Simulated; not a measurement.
# AlSiH4 (doublet): one geometry, many settings at distance Al1–H4 along a hydrogen transfer = 1.816 Å

What do other methods and options give for AlSiH4 (doublet) at this geometry, and how long do they take?

Computed with an electronic-structure code, Gaussian basis. Level: the settings change from run to run.

7 further runs of the same task are left out: 7 that didn't finish.

## 1. What is computed

The geometry derives from fragments relaxed apart (PBE0/def2-TZVP) and kept rigid, so it is no stationary point. A hydrogen atom is moved between rigid fragments.

6 atoms, charge 0, spin multiplicity 2.

Atoms are counted from 1 here; the program's logs count them from 0.

Bond lengths: Al1–H2 1.586 Å, Al1–H3 1.586 Å, Al1–H4 1.816 Å, Si5–H6 1.532 Å. Angles: H2–Al1–H3 120.0°, H2–Al1–H4 120.0°, H3–Al1–H4 120.0°.

Coordinates:

| atom | x (Å) | y (Å) | z (Å) |
| --- | --- | --- | --- |
| Al1 | -1.8961 | 0.0252 | 0.0000 |
| H2 | -2.6891 | 1.3986 | 0.0000 |
| H3 | -2.6891 | -1.3482 | 0.0000 |
| H4 | -0.0801 | 0.0252 | 0.0000 |
| Si5 | 1.9339 | 0.0252 | 0.0000 |
| H6 | 2.3303 | -1.4543 | 0.0000 |

## 2. CASSCF(5,6)/6-31G

File in.yaml:

```yaml
crystal:
  periodic: [false, false, false]
  atoms:
    - {symbol: Al, position_ang: [-1.896137, 0.025233, 0.000000]}
    - {symbol: H, position_ang: [-2.689061, 1.398618, 0.000000]}
    - {symbol: H, position_ang: [-2.689061, -1.348151, 0.000000]}
    - {symbol: H, position_ang: [-0.080137, 0.025233, 0.000000]}
    - {symbol: Si, position_ang: [1.933863, 0.025233, 0.000000]}
    - {symbol: H, position_ang: [2.330297, -1.454280, 0.000000]}
basis:
  gaussian: {orbitals: 6-31G}
magnetization: {spin_polarized: false, initial_magnetization: 1}
correlation: {active_space: {window: {electrons: 5, orbitals: 6}, states: [{multiplicity: 2, weights: [1, 1]}]}}
```

On the command line:

```console
> dft run in.yaml --threads 1 --pin off --events-out ev --progress --plain --max-ram 2393MiB
```

Output:

```text
Functional definition: HF
  name "HF"
  cite "Fock, Z. Phys. 61, 126 (1930) doi:10.1007/BF01340294"
  parent pbe
  exchange = exact_x
  correlation = 0
730 factors; integrals over basis functions are off by at most 2.0e-7 eV
mean field evaluation 1: about -14502.2041 eV, gradient 9.3e0 eV
mean field evaluation 2: about -14502.2064 eV, gradient 9.3e0 eV
mean field evaluation 4: about -14503.0059 eV, gradient 5.3e-1 eV
mean field evaluation 8: about -14503.0090 eV, gradient 5.8e-4 eV
mean field evaluation 16: about -14502.0603 eV, gradient 1.0e-4 eV
mean field evaluation 32: about -14502.0602 eV, gradient 1.8e-2 eV
mean field -14503.00903458 eV, -532.9757515283 hartree, gradient 1.6e-6 eV, S^2 0.750000; 6 other end points of the search recorded, 0 dependent functions left out
reference -14503.00903458 eV, -532.9757515283 hartree; 16, 15 occupied and 18, 19 virtual orbitals, 730 factors
state -14503.83509924 eV, -533.0061088445 hartree
state -14502.85830329 eV, -532.9702122554 hartree
2 active orbitals were swapped for others, from the solution at -14503.28110845 eV, -532.9857500587 hartree to that at -14503.34670126 eV, -532.9881605500 hartree; typed "places" are swapped only where nearly empty or full, and so, without "given_window_search", are "orbital_numbers", "shells" and a window whose orbitals a file names under [Active]
Total energy: -14503.34670126 eV, -532.9881605500 hartree
```

Wall time 5 s (1 thread of Arm Neoverse V1, shared host).

From the report: 300 determinants; active occupations (of the averaged states) 1.98, 1.97, 0.50, 0.50, 0.03, 0.02.

## 3. HF/6-31G

Edit in.yaml of step 2 so:

```diff
@@ -11,3 +11,4 @@
   gaussian: {orbitals: 6-31G}
-magnetization: {spin_polarized: false, initial_magnetization: 1}
-correlation: {active_space: {window: {electrons: 5, orbitals: 6}, states: [{multiplicity: 2, weights: [1, 1]}]}}
+magnetization: {spin_polarized: true, initial_magnetization: 1}
+hamiltonian: {xc: hf}
+output: {orbitals: {seedname: orbitals}}
```

The command is unchanged.

Output:

```text
Functional definition: HF
  name "HF"
  cite "Fock, Z. Phys. 61, 126 (1930) doi:10.1007/BF01340294"
  parent pbe
  exchange = exact_x
  correlation = 0
406 factors; integrals over basis functions are off by at most 2.1e-4 eV
mean field evaluation 1: about -14502.2138 eV, gradient 6.8e0 eV
mean field evaluation 2: about -14502.2160 eV, gradient 6.8e0 eV
mean field evaluation 4: about -14503.0286 eV, gradient 6.2e-1 eV
mean field evaluation 8: about -14503.0423 eV, gradient 4.2e-3 eV
mean field evaluation 16: about -14503.0213 eV, gradient 3.6e-1 eV
mean field evaluation 32: about -14503.0395 eV, gradient 1.5e-1 eV
mean field evaluation 64: about -14502.1503 eV, gradient 2.8e-1 eV
mean field -14503.04231278 eV, -532.9769744796 hartree, gradient 2.4e-5 eV, S^2 0.755462; 3 other end points of the search recorded, 0 dependent functions left out
reference -14503.04231278 eV, -532.9769744796 hartree; 16, 15 occupied and 18, 19 virtual orbitals, 406 factors
Total energy: -14503.04231278 eV, -532.9769744796 hartree
```

Run time: 0.54 s. Hardware: 1 thread of Arm Neoverse V1, shared host.

From the report: ⟨S²⟩ of the determinant 0.755 (pure doublet: 0.75).

## 4. HF/def2-mTZVP

Edit in.yaml of step 3 so:

```diff
@@ -10,4 +10,4 @@
 basis:
-  gaussian: {orbitals: 6-31G}
-magnetization: {spin_polarized: true, initial_magnetization: 1}
+  gaussian: {orbitals: def2-mTZVP}
+magnetization: {spin_polarized: false, initial_magnetization: 1}
 hamiltonian: {xc: hf}
```

Launched as before.

Output:

```text
Functional definition: HF
  name "HF"
  cite "Fock, Z. Phys. 61, 126 (1930) doi:10.1007/BF01340294"
  parent pbe
  exchange = exact_x
  correlation = 0
521 factors; integrals over basis functions are off by at most 7.4e-4 eV
mean field evaluation 1: about -14503.7530 eV, gradient 1.1e1 eV
mean field evaluation 2: about -14503.9292 eV, gradient 1.2e1 eV
mean field evaluation 4: about -14504.9903 eV, gradient 8.3e-1 eV
mean field evaluation 8: about -14505.0021 eV, gradient 1.8e-1 eV
mean field evaluation 16: about -14503.5852 eV, gradient 7.6e0 eV
mean field evaluation 32: about -14504.0152 eV, gradient 1.1e0 eV
mean field -14505.00249265 eV, -533.0490097610 hartree, gradient 3.1e-5 eV, S^2 0.750000; 3 other end points of the search recorded, 0 dependent functions left out
reference -14505.00249265 eV, -533.0490097610 hartree; 16, 15 occupied and 40, 41 virtual orbitals, 521 factors
Total energy: -14505.00249265 eV, -533.0490097610 hartree
```

Wall time 0.69 s (1 thread of Arm Neoverse V1, shared host).

## 5. CCSD(T) on UHF/cc-pVDZ

Edit in.yaml of step 4 so:

```diff
@@ -10,5 +10,6 @@
 basis:
-  gaussian: {orbitals: def2-mTZVP}
-magnetization: {spin_polarized: false, initial_magnetization: 1}
-hamiltonian: {xc: hf}
-output: {orbitals: {seedname: orbitals}}
+  gaussian: {orbitals: cc-pVDZ}
+magnetization: {spin_polarized: true, initial_magnetization: 1}
+correlation: {method: ccsd_t, electrons: valence}
+accuracy: high
+scf: {omitted_lower_state_checks: [cluster_reference]}
```

Same command.

Output, shortened:

```text
Functional definition: HF
  name "HF"
  cite "Fock, Z. Phys. 61, 126 (1930) doi:10.1007/BF01340294"
  parent pbe
[...]
1195 factors; integrals over basis functions are off by at most 3.7e-9 eV
[...]
mean field -14505.14848986 eV, -533.0543750597 hartree, gradient 2.9e-8 eV, S^2 0.774981; 9 other end points of the search recorded, 0 dependent functions left out
10 core orbitals not correlated: weight in the atoms' cores, before any rotation towards them, 1.000 or more for the frozen orbitals, at most 0.000 for the correlated occupied ones
reference -14505.14848986 eV, -533.0543750597 hartree; 6, 5 occupied and 40, 41 virtual orbitals, 1195 factors
second order -4.05829631 eV of doubles, -0.00000000 eV of singles
cycle   1  -4.94218577 eV  change   -8.8e-1 eV  update   8.1e-2
[...]
cycle  28  -5.33615566 eV  change  -1.9e-10 eV  update   1.3e-9
perturbative correction -0.11179013 eV, -0.0041082115 hartree
Total energy: -14510.59643565 eV, -533.2545833745 hartree
Checks for a lower state left out: cluster_reference
```

Wall time 5.5 s (1 thread of Arm Neoverse V1, shared host).

From the report: ⟨S²⟩ of the determinant 0.775 (pure doublet: 0.75); correlation -5.4479 eV; T1 0.021; largest double amplitude 0.07.

## 6. MP2 on ROHF/6-31G

Edit in.yaml of step 5 so:

```diff
@@ -10,6 +10,4 @@
 basis:
-  gaussian: {orbitals: cc-pVDZ}
-magnetization: {spin_polarized: true, initial_magnetization: 1}
-correlation: {method: ccsd_t, electrons: valence}
-accuracy: high
-scf: {omitted_lower_state_checks: [cluster_reference]}
+  gaussian: {orbitals: 6-31G, point_charges: [{charge: -0.50, position_ang: [5.360, -0.083, -0.546]}]}
+magnetization: {spin_polarized: false, initial_magnetization: 1}
+correlation: {method: mp2, electrons: outside_noble_gas}
```

The command is unchanged.

Output:

```text
Functional definition: HF
  name "HF"
  cite "Fock, Z. Phys. 61, 126 (1930) doi:10.1007/BF01340294"
  parent pbe
  exchange = exact_x
  correlation = 0
406 factors; integrals over basis functions are off by at most 2.1e-4 eV
mean field evaluation 1: about -14502.1676 eV, gradient 8.4e0 eV
mean field evaluation 2: about -14502.1701 eV, gradient 8.4e0 eV
mean field evaluation 4: about -14503.0095 eV, gradient 7.5e-1 eV
mean field evaluation 8: about -14503.0205 eV, gradient 1.3e-2 eV
mean field evaluation 16: about -14502.4745 eV, gradient 2.0e0 eV
mean field -14503.02048534 eV, -532.9761723358 hartree, gradient 1.7e-6 eV, S^2 0.750000; 4 other end points of the search recorded, 0 dependent functions left out
mean field evaluation 32: about -14503.0549 eV, gradient 2.3e-2 eV
10 core orbitals not correlated: weight in the atoms' cores, before any rotation towards them, 1.000 or more for the frozen orbitals, at most 0.000 for the correlated occupied ones
reference -14503.02048534 eV, -532.9761723358 hartree; 6, 5 occupied and 18, 19 virtual orbitals, 406 factors
second order -2.10970737 eV of doubles, -0.02050733 eV of singles
Total energy: -14505.15070003 eV, -533.0544562820 hartree
```

It took 0.6 s on 1 thread of Arm Neoverse V1, shared host.

## 7. BCCD(T) on UHF/cc-pVDZ

Edit in.yaml of step 6 so:

```diff
@@ -10,4 +10,4 @@
 basis:
-  gaussian: {orbitals: 6-31G, point_charges: [{charge: -0.50, position_ang: [5.360, -0.083, -0.546]}]}
-magnetization: {spin_polarized: false, initial_magnetization: 1}
-correlation: {method: mp2, electrons: outside_noble_gas}
+  gaussian: {orbitals: cc-pVDZ}
+magnetization: {spin_polarized: true, initial_magnetization: 1}
+correlation: {method: bccd_t, electrons: outside_noble_gas}
```

The command is unchanged.

Output, shortened:

```text
Functional definition: HF
  name "HF"
  cite "Fock, Z. Phys. 61, 126 (1930) doi:10.1007/BF01340294"
  parent pbe
[...]
538 factors; integrals over basis functions are off by at most 1.9e-3 eV
[...]
mean field -14505.14843081 eV, -533.0543728895 hartree, gradient 2.2e-6 eV, S^2 0.774980; 15 other end points of the search recorded, 0 dependent functions left out
determinant -14505.14843081 eV, -533.0543728895 hartree, with singles and doubles -14510.48378413 eV, -533.2504435077 hartree
determinant -14504.25753705 eV, -533.0216331477 hartree, with singles and doubles -14509.69397460 eV, -533.2214185427 hartree
determinant -14502.61676839 eV, -532.9613360116 hartree, with singles and doubles -14508.54697126 eV, -533.1792669476 hartree
determinant -14502.43454004 eV, -532.9546392432 hartree, with singles and doubles -14507.66631799 eV, -533.1469035366 hartree
determinant -14502.40539834 eV, -532.9535683055 hartree, with singles and doubles -14507.76748714 eV, -533.1506214345 hartree
determinant -14502.24516619 eV, -532.9476798826 hartree, with singles and doubles -14507.48696614 eV, -533.1403124778 hartree
determinant -14502.10413703 eV, -532.9424971568 hartree, with singles and doubles -14507.52708369 eV, -533.1417867705 hartree
determinant -14502.05832119 eV, -532.9408134556 hartree, with singles and doubles -14507.29383801 eV, -533.1332151500 hartree
10 core orbitals not correlated: weight in the atoms' cores, before any rotation towards them, 1.000 or more for the frozen orbitals, at most 0.000 for the correlated occupied ones
reference -14505.14843081 eV, -533.0543728895 hartree; 6, 5 occupied and 40, 41 virtual orbitals, 538 factors
second order -4.05822182 eV of doubles, -0.00000000 eV of singles
cycle   1  -5.33318321 eV  change    2.2e-3 eV  update   5.6e-3
[...]
cycle  11  -5.32989539 eV  change    1.8e-8 eV  update   7.4e-6
perturbative correction -0.11854433 eV, -0.0043564239 hartree
Total energy: -14510.59687053 eV, -533.2545993562 hartree
```

Run time: 9 s. Hardware: 1 thread of Arm Neoverse V1, shared host.

From the report: ⟨S²⟩ of the determinant 0.775 (pure doublet: 0.75); correlation -5.4484 eV; largest double amplitude 0.07.

## 8. CCSD on UHF/cc-pVDZ

Edit in.yaml of step 7 so:

```diff
@@ -12,2 +12,3 @@
 magnetization: {spin_polarized: true, initial_magnetization: 1}
-correlation: {method: bccd_t, electrons: outside_noble_gas}
+correlation: {method: ccsd, electrons: outside_noble_gas}
+scf: {lower_state_search: full}
```

Same command.

Output, shortened:

```text
Functional definition: HF
  name "HF"
  cite "Fock, Z. Phys. 61, 126 (1930) doi:10.1007/BF01340294"
  parent pbe
[...]
538 factors; integrals over basis functions are off by at most 1.9e-3 eV
[...]
mean field -14505.14843081 eV, -533.0543728895 hartree, gradient 2.2e-6 eV, S^2 0.774980; 18 other end points of the search recorded, 0 dependent functions left out
determinant -14505.14843081 eV, -533.0543728895 hartree, with singles and doubles -14510.48378413 eV, -533.2504435077 hartree
determinant -14504.25753705 eV, -533.0216331477 hartree, with singles and doubles -14509.69397460 eV, -533.2214185427 hartree
determinant -14502.61676839 eV, -532.9613360116 hartree, with singles and doubles -14508.54697126 eV, -533.1792669476 hartree
determinant -14502.43454004 eV, -532.9546392432 hartree, with singles and doubles -14507.66631799 eV, -533.1469035366 hartree
determinant -14502.40539834 eV, -532.9535683055 hartree, with singles and doubles -14507.76748714 eV, -533.1506214345 hartree
determinant -14502.24516619 eV, -532.9476798826 hartree, with singles and doubles -14507.48696614 eV, -533.1403124778 hartree
determinant -14502.10413703 eV, -532.9424971568 hartree, with singles and doubles -14507.52708369 eV, -533.1417867705 hartree
determinant -14502.05832119 eV, -532.9408134556 hartree, with singles and doubles -14507.29383801 eV, -533.1332151500 hartree
10 core orbitals not correlated: weight in the atoms' cores, before any rotation towards them, 1.000 or more for the frozen orbitals, at most 0.000 for the correlated occupied ones
reference -14505.14843081 eV, -533.0543728895 hartree; 6, 5 occupied and 40, 41 virtual orbitals, 538 factors
second order -4.05822182 eV of doubles, -0.00000000 eV of singles
cycle   1  -5.33536788 eV  change   -1.5e-5 eV  update   2.1e-3
[...]
cycle  10  -5.33614203 eV  change   -8.1e-7 eV  update   3.7e-6
Total energy: -14510.48457284 eV, -533.2504724921 hartree
```

Wall time 8.5 s (1 thread of Arm Neoverse V1, shared host).

From the report: ⟨S²⟩ of the determinant 0.775 (pure doublet: 0.75); correlation -5.3361 eV; T1 0.021; largest double amplitude 0.07.

## 9. CCSD on ROHF/cc-pVDZ

Edit in.yaml of step 8 so:

```diff
@@ -11,4 +11,5 @@
   gaussian: {orbitals: cc-pVDZ}
-magnetization: {spin_polarized: true, initial_magnetization: 1}
+magnetization: {spin_polarized: false, initial_magnetization: 1}
 correlation: {method: ccsd, electrons: outside_noble_gas}
-scf: {lower_state_search: full}
+scf: {lower_state_search: light}
+output: {forces: true}
```

Launched as before.

Output, shortened:

```text
Functional definition: HF
  name "HF"
  cite "Fock, Z. Phys. 61, 126 (1930) doi:10.1007/BF01340294"
  parent pbe
[...]
538 factors; integrals over basis functions are off by at most 1.9e-3 eV
[...]
mean field -14505.03086481 eV, -533.0500524188 hartree, gradient 1.6e-6 eV, S^2 0.750000; 8 other end points of the search recorded, 0 dependent functions left out
[...]
determinant -14505.03086481 eV, -533.0500524188 hartree, with singles and doubles -14510.48208156 eV, -533.2503809394 hartree
determinant -14504.09300723 eV, -533.0155867885 hartree, with singles and doubles -14509.69056464 eV, -533.2212932292 hartree
determinant -14502.54411085 eV, -532.9586658963 hartree, with singles and doubles -14508.52525645 eV, -533.1784689428 hartree
determinant -14501.88323284 eV, -532.9343790773 hartree, with singles and doubles -14507.52399036 eV, -533.1416730929 hartree
[...]
reference -14505.03086481 eV, -533.0500524188 hartree; 6, 5 occupied and 40, 41 virtual orbitals, 538 factors
second order -4.13086074 eV of doubles, -0.06320789 eV of singles
cycle   1  -5.45095235 eV  change    2.6e-4 eV  update   1.2e-3
[...]
cycle  13  -5.45095274 eV  change    4.1e-7 eV  update   2.5e-7
[...]
Total energy: -14510.48181756 eV, -533.2503712373 hartree
Atom 0 at    -1.896137     0.025233     0.000000 Å, force     1.256403    -0.130177     0.000000 eV/Å
Atom 1 at    -2.689061     1.398618     0.000000 Å, force     0.237064     0.021901    -0.000000 eV/Å
Atom 2 at    -2.689061    -1.348151     0.000000 Å, force     0.180279    -0.003879    -0.000000 eV/Å
Atom 3 at    -0.080137     0.025233     0.000000 Å, force    -1.366280    -0.178852    -0.000000 eV/Å
Atom 4 at     1.933863     0.025233     0.000000 Å, force     0.086412     0.580419     0.000000 eV/Å
Atom 5 at     2.330297    -1.454280     0.000000 Å, force    -0.393879    -0.289412    -0.000000 eV/Å
Dipole moment:    -0.579235    -0.011846    -0.000000 e Å
```

It took 8.5 s on 1 thread of Arm Neoverse V1, shared host.

From the report: correlation -5.4510 eV; T1 0.019; largest double amplitude 0.07.

## 10. All runs side by side

Where basis and cores are those of an earlier UCCSDT(Q)/cc-pVDZ run (-14510.6352 eV), and the state is the same kind, the miss against it is given.

| level | correlated | functions | energy (eV) | from UCCSDT(Q) (meV) | time |
| --- | --- | --- | --- | --- | --- |
| CASSCF(5,6)/6-31G (mean of several states) |  | 34 | -14503.3467 |  | 5 s |
| HF/6-31G |  | 34 | -14503.0423 |  | 0.54 s |
| HF/def2-mTZVP |  | 56 | -14505.0025 |  | 0.69 s |
| CCSD(T) on UHF/cc-pVDZ | valence | 56 | -14510.5964 | 38.8 | 5.5 s |
| MP2 on ROHF/6-31G (beside a point charge) | outside noble gas | 34 | -14505.1507 |  | 0.6 s |
| BCCD(T) on UHF/cc-pVDZ | outside noble gas | 56 | -14510.5969 | 38.3 | 9 s |
| CCSD on UHF/cc-pVDZ | outside noble gas | 56 | -14510.4846 | 150.6 | 8.5 s |
| CCSD on ROHF/cc-pVDZ | outside noble gas | 56 | -14510.4818 | 153.4 | 8.5 s |

## 11. Summary of results

```
quantity                        value
    runs                            8
quickest             HF/6-31G, 0.54 s
 slowest  BCCD(T) on UHF/cc-pVDZ, 9 s
```

In words: Total energies in different bases, with other cores or another treatment of relativity can't be set against each other. BCCD(T) on UHF/cc-pVDZ took 17 times as long as HF/6-31G; the jobs differ in more than the method. Among the correlated runs with a miss given, it spans +38 to +153 meV.
